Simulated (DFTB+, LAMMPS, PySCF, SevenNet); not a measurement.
**How well does each level of theory give the cohesive energy of 3C-SiC?**

Reference value: 6.48 eV/atom (measured, static lattice: zero-point vibration energy added; as tabulated in Mejia-Rodriguez and Trickey (2018), arXiv:1807.09216).

Problem. What do Gao–Weber SiC.gw, Tersoff SiC_1990.tersoff, DFTB cp2k-nonscc, SevenNet-0, PBE, Hartree–Fock, MP2 give, and how far is each from the reference?

Solution. 
| level (code) | value (eV/atom) | cell (Å³/atom) | error (eV/atom) |
|---|---|---|---|
| Gao–Weber SiC.gw (LAMMPS) | 6.41 | 10.36 | -0.07 |
| Tersoff SiC_1990.tersoff (LAMMPS) | 6.21 | 9.99 | -0.27 |
| DFTB cp2k-nonscc (DFTB+) | 7.12 | 10.53 | +0.64 |
| SevenNet-0 | 5.84 | 10.49 | -0.64 |
| PBE (PySCF) | 6.37 ± 0.07 | 10.54 | -0.11 |
| Hartree–Fock (PySCF) | 4.62 ± 0.1 | 10.39 | -1.86 |
| MP2 (PySCF) | 7.02 ± 0.1 | 10.27 | +0.54 |

Leaving aside Gao–Weber SiC.gw (such potentials are often fitted to it), Tersoff SiC_1990.tersoff (such potentials are often fitted to it), DFTB cp2k-nonscc (doubt noted below), SevenNet-0 (doubt noted below): Of the ranked levels PBE (-0.11 eV/atom) comes nearest. Among them Hartree–Fock (-1.86 eV/atom) misses by most. Of the ranked levels only PBE lands within 0.2 eV/atom.

A ± on a computed value is a rough bar: the spread of its extrapolation, a floor set from checks against published values, or a statistical error. DFTB cp2k-nonscc: the free atoms are run in the same model without spin. DFTB cp2k-nonscc: this tight-binding set is not self-consistent in the charges. SevenNet-0: free atoms can lie outside what these potentials were trained on. Each level is taken at its own relaxed cell.

Empirical potentials (Gao–Weber SiC.gw, Tersoff SiC_1990.tersoff) are fitted to chosen data: where that held the value shown, agreement is built in, and what lay outside the fit can be far off. Machine-learned potentials (SevenNet-0) are trained on DFT data: a solid inside that data is no test of them.

Differences are worked out from the printed values.
